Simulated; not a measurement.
# AlSiH (triplet): trial inputs and their diagnosis at distance Si1–Al2 = 3.256 Å

1 input is run for AlSiH (triplet) as typed; the log has to tell whether the result can be used and what must change.

Computed with an electronic-structure code, Gaussian basis. Level: the settings change from run to run.

## Step 1: What is computed

The geometry derives from a PBE0/def2-TZVP stationary point (not a proven minimum). One bond is set to the value named and the two fragments are kept rigid.

3 atoms, charge 0, spin multiplicity 3.

Atoms are counted from 1 here; the program's logs count them from 0.

Bond lengths: Si1–H3 1.598 Å.

## Step 2: Attempt 1

The input, in.yaml:

```yaml
crystal:
  periodic: [false, false, false]
  atoms:
    - {symbol: Si, position_ang: [0.000000, -0.040172, 1.581884]}
    - {symbol: Al, position_ang: [0.000000, -0.007253, -1.673949]}
    - {symbol: H, position_ang: [0.000000, 1.313512, 0.731903]}
basis:
  gaussian: {orbitals: 6-31G, fitting: {mean_field: def2-universal-jkfit}}
magnetization: {spin_polarized: false, initial_magnetization: 2}
correlation: {method: ccsd_t, frozen_orbitals: {Si: 9}}
```

Started as:

```bash
> dft run in.yaml --threads 1 --pin off --events-out ev --progress --plain --max-ram 2393MiB
```

The log of the run:

```text
Functional definition: HF
  name "HF"
  cite "Fock, Z. Phys. 61, 126 (1930) doi:10.1007/BF01340294"
  parent pbe
  exchange = exact_x
  correlation = 0
Error: "frozen_orbitals" has no count for Al
```

Run time: 0.06 s. Hardware: 1 thread of Intel Xeon Platinum 8259CL at 2.50GHz, shared host.

**Diagnosis.** The run was refused. The frozen-orbital counts are incomplete or too large. To mend it, leave frozen_orbitals out, or give each element a count that its core has.

## Step 3: How the runs ended

```tsv
attempt	level	ended	cause	time
1	CCSD(T) on ROHF/6-31G	refused	the frozen-orbital counts are incomplete or too large	0.06 s
```

1 refused.
